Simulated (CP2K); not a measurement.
# C2H6 (ethane) at GFN1-xTB

What is the vertical ionisation energy of C2H6 (ethane) at GFN1-xTB? 

The results are computed with CP2K 2026.2.

11 further runs of the same task are left out: 7 that didn't finish, 4 set aside as unsound or not needed.

**What is known from experiment.**

Gas-phase NMR on pure $^{13}$C-enriched ethane at room temperature, extrapolated to zero density, gives absolute isotropic shieldings for $^{13}$C$_2$H$_6$ of $180.775 \pm 0.002$ ppm for carbon and $29.889 \pm 0.002$ ppm for hydrogen [1]. Both rest on adopted shieldings of liquid TMS, $186.37$ and $32.815$ ppm [1], so the absolute carbon scale is less certain than the quoted error suggests. The spin–spin couplings are $^1J(\mathrm{C,H}) = 124.98 \pm 0.03$ Hz, $^1J(\mathrm{C,C}) = 35.00 \pm 0.02$ Hz, $^2J(\mathrm{C,H}) = -4.79 \pm 0.02$ Hz and $^3J(\mathrm{H,H}) = 8.08 \pm 0.02$ Hz [1]. The last is an average over internal rotation, to be compared with a weighted mean of gauche and trans couplings. Earlier measurements quoted in the same paper differ from these couplings by up to about $0.6$ Hz [1].

The infrared bands come from ethane formed within ices, not from the gas. The CH$_3$ rock lies at $822$ cm$^{-1}$ in a UV-irradiated CH$_3$OH:CH$_4$ ice at 30 K [2]. In an ice grown from C$_2$H$_2$, CO and H on gold at 10 K, bands at $1371$ and $2882$ cm$^{-1}$ are assigned to $\nu_6$ and $\nu_5$ [3]. Ethane produced from acetic acid in xenon at 10 K absorbs at $2880$ and $2973$ cm$^{-1}$ [4]; the lower band agrees with the $\nu_5$ position to $2$ cm$^{-1}$. Against a static calculation at the equilibrium geometry, vibrational averaging lowers both shieldings, while the C–H stretching bands fall roughly $100$ cm$^{-1}$ or more below harmonic values, mostly through anharmonicity and only by about $10$ cm$^{-1}$ through the surroundings.

Sources

[1] "Gas-Phase Studies of NMR Shielding and Indirect Spin–Spin Coupling in 13C-Enriched Ethane and Ethylene" (2024, doi:10.3390/molecules29184460)
[2] "Formation rates of complex organics in UV irradiated CH3OH-rich ices I: Experiments" (2009, arXiv:0908.1169)
[3] "Formation of interstellar propanal and 1-propanol ice: a pathway involving solid-state CO hydrogenation" (2019, arXiv:1905.07801)
[4] "UV-photoprocessing of acetic acid (CH3COOH)-bearing interstellar ice analogs" (2023, arXiv:2312.01845)

The runs below aren't set against these values.

### Step 1. The structure to begin with

C2H6: 8 atoms, total charge 0, spin state singlet. SMILES: `CC`. The coordinates come from a PBE0-D4/def2-TZVP relaxation.

Bond lengths: C1–C2 1.519 Å, C1–H3 1.093 Å, C1–H4 1.093 Å, C1–H5 1.093 Å, C2–H6 1.093 Å, C2–H7 1.093 Å, C2–H8 1.093 Å. Some angles: C1–C2–H6 111.4°, C1–C2–H7 111.4°, C1–C2–H8 111.4°, C2–C1–H3 111.4°, C2–C1–H4 111.4°, C2–C1–H5 111.4°, H6–C2–H7 107.5°, H6–C2–H8 107.5°, H7–C2–H8 107.5°, H3–C1–H4 107.5°.

### Step 2. The energy at GFN1-xTB

Contents of molecule.inp:

```
&GLOBAL
  PROJECT molecule
  RUN_TYPE ENERGY
  PRINT_LEVEL MEDIUM
&END GLOBAL

&FORCE_EVAL
  METHOD QUICKSTEP
  &DFT
    &QS
      METHOD XTB
      EPS_DEFAULT 1.0E-10
      &XTB
        GFN_TYPE 1
        CHECK_ATOMIC_CHARGES F
      &END XTB
    &END QS
    &POISSON
      PERIODIC NONE
      POISSON_SOLVER ANALYTIC
    &END POISSON
    &SCF
      SCF_GUESS ATOMIC
      EPS_SCF 1.0E-06
      MAX_SCF 100
      ADDED_MOS 8
      &DIAGONALIZATION
        ALGORITHM STANDARD
      &END DIAGONALIZATION
      &MIXING
        METHOD BROYDEN_MIXING
        ALPHA 0.3
        NBUFFER 8
      &END MIXING
    &END SCF
    &PRINT
      &MOMENTS
        PERIODIC F
        REFERENCE COM
        MAX_MOMENT 1
      &END MOMENTS
      &MO ON
        ENERGIES T
        OCCUPATION_NUMBERS T
        NDIGITS 6
        &EACH
          QS_SCF 0
        &END EACH
        ADD_LAST NUMERIC
      &END MO
      &HIRSHFELD OFF
      &END HIRSHFELD
    &END PRINT
  &END DFT
  &SUBSYS
    &CELL
      ABC 18.8 18.3 18.9
      PERIODIC NONE
    &END CELL
    &COORD
      SCALED T
      C    0.48261702   0.50722131   0.46441799
      C    0.51738298   0.49277322   0.53558201
      H    0.50375000   0.47105738   0.42349735
      H    0.42515426   0.49859290   0.46671958
      H    0.49156383   0.56339617   0.44696296
      H    0.49625532   0.52893716   0.57650265
      H    0.57484574   0.50139617   0.53327513
      H    0.50843085   0.43660383   0.55304233
    &END COORD
  &END SUBSYS
&END FORCE_EVAL
```

Command:

```console
$ OMP_NUM_THREADS=1 cp2k.psmp molecule.inp > molecule.out
```

The program printed:

```text
CP2K| version string:                                       CP2K version 2026.2
[...]
 GLOBAL| Method name                                                        CP2K
[...]
 GLOBAL| Run type                                                         ENERGY
[...]
                             - Atoms:                                          8
[...]
                             - Spherical basis functions:                     20
[...]
 Number of electrons:                                                         14
[...]
     1 NoMix/Diag. 0.30E+00    0.0     0.00769030        -7.4696454035 -7.47E+00
[...]
     8 Broy./Diag. 0.30E+00    0.0     0.00000027        -7.4696943916 -9.27E-09
  *** SCF run converged in     8 steps ***
[...]
 TB_DIPOLE| Moment [Debye]          0.00000750      -0.00001004       0.00002568
 TB_DIPOLE| Derivative [a.u.]       0.00000000       0.00000000       0.00000000
[...]
 ENERGY| Total FORCE_EVAL ( QS ) energy [hartree]             -7.469694391565551
[...]
```

Wall time 0.26 s (1 thread of Arm Neoverse V2, shared host).

### Step 3. The doublet cation at the same level

Contents of qs.inp:

```
&global
  project qs
  run_type ENERGY
  print_level MEDIUM
&end

&force_eval
  method Quickstep
  &dft
    charge 1
    multiplicity 2
    unrestricted_kohn_sham T
    &qs
      method XTB
      eps_default 1.0E-10
      &xtb
        gfn_type 1
        check_atomic_charges F
      &end
    &end
    &poisson
      periodic NONE
      poisson_solver ANALYTIC
    &end
    &scf
      scf_guess ATOMIC
      eps_scf 1.0E-06
      max_scf 40
      &ot ON
        minimizer CG
        preconditioner FULL_SINGLE_INVERSE
      &end
      &outer_scf
        eps_scf 1.0E-06
        max_scf 10
      &end
    &end
    &print
      &moments
        periodic F
        reference COM
        max_moment 1
      &end
      &mo_cubes
        nlumo 3
        nhomo -1
        write_cube F
      &end
      &hirshfeld OFF
      &end
    &end
  &end
  &subsys
    &cell
      abc [angstrom] 18.8 18.3 18.9
      periodic NONE
    &end
    &coord
      SCALED T
      C    0.48261702   0.50722131   0.46441799
      C    0.51738298   0.49277322   0.53558201
      H    0.50375000   0.47105738   0.42349735
      H    0.42515426   0.49859290   0.46671958
      H    0.49156383   0.56339617   0.44696296
      H    0.49625532   0.52893716   0.57650265
      H    0.57484574   0.50139617   0.53327513
      H    0.50843085   0.43660383   0.55304233
    &end
  &end
&end
```

Command:

```console
$ OMP_NUM_THREADS=1 cp2k.psmp -i qs.inp > qs.out 2>&1
```

The program printed:

```text
CP2K| version string:                                       CP2K version 2026.2
[...]
 GLOBAL| Method name                                                        CP2K
[...]
 GLOBAL| Run type                                                         ENERGY
[...]
                             - Atoms:                                          8
[...]
                             - Spherical basis functions:                     20
[...]
 Number of electrons:                                                          7
[...]
     1 OT CG       0.80E-01    0.0     0.01622480        -6.8443089531 -6.84E+00
[...]
    25 OT CG       0.28E+00    0.0     0.00000072        -6.8539348502 -6.98E-11
  *** SCF run converged in    25 steps ***
[...]
 TB_DIPOLE| Moment [Debye]          0.00008616       0.00003333      -0.00002707
 TB_DIPOLE| Derivative [a.u.]       0.00000000       0.00000000       0.00000000
[...]
 ENERGY| Total FORCE_EVAL ( QS ) energy [hartree]             -6.853934850233480
[...]
```

Run time: 0.62 s. Hardware: 1 thread of Arm Neoverse V2, shared host.

### Step 4. Summary of results

At GFN1-xTB:

| quantity | value |
| --- | --- |
| singlet C2H6: total energy | -7.46969 Eh |
| singlet C2H6: dipole moment (from atomic charges alone) | 0.00 D |
| singlet C2H6: HOMO energy | -13.06 eV |
| singlet C2H6: LUMO energy | -3.46 eV |
| singlet C2H6: HOMO–LUMO gap | 9.60 eV |
| singlet C2H6: dispersion energy | -3.48 kJ/mol |
| doublet cation: total energy | -6.85393 Eh |
| doublet cation: HOMO energy (highest over α and β) | -20.33 eV |
| doublet cation: dispersion energy | -3.48 kJ/mol |
| vertical ionisation energy (to the doublet cation) | 16.756 eV |

**Reading.** The vertical ionisation energy comes to 16.76 eV (1617 kJ/mol). No empirical shift is applied, and without it xTB methods put this difference several eV too high.
